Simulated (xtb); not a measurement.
xtb input (GFN2-xTB):

```bash
xtb mol.xyz --gfn 2 --ohess tight --chrg -1 --uhf 0
```
mol.xyz:
```
3

O      0.02171844     0.34996558     1.01799450
C     -0.00414642     0.31664393    -0.19541681
H      0.02447203    -0.59366764    -0.82908019
```

Output:

```
           -------------------------------------------------
          |                Calculation Setup                |
           -------------------------------------------------

           -------------------------------------------------
          |                 G F N 2 - x T B                 |
           -------------------------------------------------

        Reference                      10.1021/acs.jctc.8b01176
      * Hamiltonian:
        H0-scaling (s, p, d)           1.850000    2.230000    2.230000
        zeta-weighting                 0.500000
      * Dispersion:
        s8                             2.700000
        a1                             0.520000
        a2                             5.000000
        s9                             5.000000
      * Repulsion:
        kExp                           1.500000    1.000000
        rExp                           1.000000
      * Coulomb:
        alpha                          2.000000
        third order                    shell-resolved
        anisotropic                    true
        a3                             3.000000
        a5                             4.000000
        cn-shift                       1.200000
        cn-exp                         4.000000
        max-rad                        5.000000

          ...................................................
          :                      SETUP                      :
          :.................................................:
          :  # basis functions                   9          :
          :  # atomic orbitals                   9          :
          :  # shells                            5          :
          :  # electrons                        12          :
          :  max. iterations                   250          :
          :  Hamiltonian                  GFN2-xTB          :
          :  restarted?                      false          :
          :  GBSA solvation                  false          :
          :  PC potential                    false          :
          :  electronic temp.          300.0000000     K    :
          :  accuracy                    1.0000000          :
          :  -> integral cutoff          0.2500000E+02      :
          :  -> integral neglect         0.1000000E-07      :
          :  -> SCF convergence          0.1000000E-05 Eh   :
          :  -> wf. convergence          0.1000000E-03 e    :
          :  Broyden damping             0.4000000          :
          :  net charge                         -1          :
          :  unpaired electrons                  0          :
          ...................................................

 iter      E             dE          RMSdq      gap      omega  full diag
   1     -6.7892930 -0.678929E+01  0.954E+00    1.79       0.0  T
   2     -6.8001626 -0.108696E-01  0.487E+00    1.71       1.0  T
   3     -6.8003374 -0.174791E-03  0.167E+00    1.68       1.0  T
   4     -6.8007282 -0.390717E-03  0.251E-01    1.65       1.0  T
   5     -6.8007364 -0.819472E-05  0.165E-01    1.67       1.0  T
   6     -6.8007186  0.177987E-04  0.161E-01    1.67       1.0  T
[...]
     1   8 O    2.170 --     2 C    2.052     3 H    0.117
     2   6 C    2.674 --     1 O    2.052     3 H    0.622
     3   1 H    0.739 --     2 C    0.622     1 O    0.117
 ---------------------------------------------------------------------------

Topologies differ in total number of bonds
Writing topology from bond orders to xtbtopo.mol

molecular dipole:
                 x           y           z       tot (Debye)
 q only:       -0.049       0.460       0.063
   full:       -0.028       0.123       0.281       0.783
molecular quadrupole (traceless):
                xx          xy          yy          xz          yz          zz
 q only:        2.343       0.057       0.226       0.023      -2.797      -2.569
  q+dip:        2.776       0.089       0.054      -0.021      -1.991      -2.830
   full:        3.681       0.149      -0.182      -0.070      -1.706      -3.499

           -------------------------------------------------
          |                Geometry Summary                 |
           -------------------------------------------------

      molecular mass/u    :       29.0180816
Molecule has the following symmetry elements: (sigma)
It seems to be the Cs point group
   center of mass at/Å    :        0.0084784       0.3800329       0.4950155
  moments of inertia/u·Å² :        0.1901791E+01   0.1168747E+02   0.1358927E+02
rotational constants/cm⁻¹ :        0.8864083E+01   0.1442367E+01   0.1240511E+01

           -------------------------------------------------
          |               Frequency Printout                |
           -------------------------------------------------
 projected vibrational frequencies (cm⁻¹)
eigval :       -0.00    -0.00    -0.00     0.00     0.00     0.00
eigval :      671.35  1040.19  1766.30
 reduced masses (amu)
   1:  3.18   2: 12.54   3: 15.40   4: 11.56   5: 12.78   6: 11.87   7:  3.38   8:  4.23
   9: 12.09
 IR intensities (km·mol⁻¹)
   1:143.41   2: 20.24   3:  9.95   4: 39.91   5: 34.83   6: 39.20   7:******   8:159.86
   9: 83.58
 Raman intensities (Ä⁴*amu⁻¹)
   1:  0.00   2:  0.00   3:  0.00   4:  0.00   5:  0.00   6:  0.00   7:  0.00   8:  0.00
   9:  0.00
 output can be read by thermo (or use thermo option).
 writing <g98.out> molden fake output.
 recommended (thermochemical) frequency scaling factor: 1.0
           -------------------------------------------------
          |             Thermodynamic Functions             |
           -------------------------------------------------

cs  symmetry found (for desy threshold:  0.10E+00) used in thermo

          ...................................................
          :                      SETUP                      :
          :.................................................:
          :  # frequencies                           3      :
          :  # imaginary freq.                       0      :
          :  linear?                             false      :
          :  only rotor calc.                    false      :
          :  symmetry                               cs      :
          :  rotational number                       1      :
          :  scaling factor                  1.0000000      :
          :  rotor cutoff                   50.0000000 cm⁻¹ :
          :  imag. cutoff                  -20.0000000 cm⁻¹ :
          :.................................................:

    mode    ω/cm⁻¹     T·S(HO)/kcal·mol⁻¹    T·S(FR)/kcal·mol⁻¹   T·S(vib)
   ------------------------------------------------------------------------
   ------------------------------------------------------------------------

   temp. (K)  partition function   enthalpy   heat capacity  entropy
                                   cal/mol     cal/K/mol   cal/K/mol   J/K/mol
 298.15  VIB   1.05                   99.049      1.249      0.425
         ROT  0.133E+04              888.752      2.981     17.272
         INT  0.139E+04              987.801      4.230     17.697
         TR   0.151E+27             1481.254      4.968     36.014
         TOT                        2469.0551     9.1981    53.7105   224.7247

       T/K    H(0)-H(T)+PV         H(T)/Eh          T*S/Eh         G(T)/Eh
   ------------------------------------------------------------------------
    298.15    0.393469E-02    0.118578E-01    0.255196E-01   -0.136618E-01
   ------------------------------------------------------------------------

         :::::::::::::::::::::::::::::::::::::::::::::::::::::
         ::                  THERMODYNAMIC                  ::
         :::::::::::::::::::::::::::::::::::::::::::::::::::::
         :: total free energy          -6.794703159706 Eh   ::
         ::.................................................::
         :: total energy               -6.781041344639 Eh   ::
         :: zero point energy           0.007923082133 Eh   ::
         :: G(RRHO) w/o ZPVE           -0.021584897200 Eh   ::
         :: G(RRHO) contrib.           -0.013661815068 Eh   ::
         :::::::::::::::::::::::::::::::::::::::::::::::::::::

optimized geometry written to: xtbopt.xyz

           -------------------------------------------------
          | TOTAL ENERGY               -6.781041344639 Eh   |
          | TOTAL ENTHALPY             -6.769183572707 Eh   |
          | TOTAL FREE ENERGY          -6.794703159706 Eh   |
Note: The following floating-point exceptions are signalling: IEEE_DENORMAL
normal termination of xtb
          | GRADIENT NORM               0.000074672499 Eh/α |
          | HOMO-LUMO GAP               2.800709262354 eV   |
           -------------------------------------------------

------------------------------------------------------------------------
------------------------------------------------------------------------
 total:
 SCF:
 ANC optimizer:
 analytical hessian:
```

During the GFN2-xTB optimisation the C–H bond stretched far beyond a normal bond length (bond order 0.622, charge −0.51 e on H); the frequencies and thermochemistry belong to this structure, which lies part of the way to H⁻···CO. It need not be the lowest isomer of its formula. Whether it binds its extra electron was not tested at this geometry.
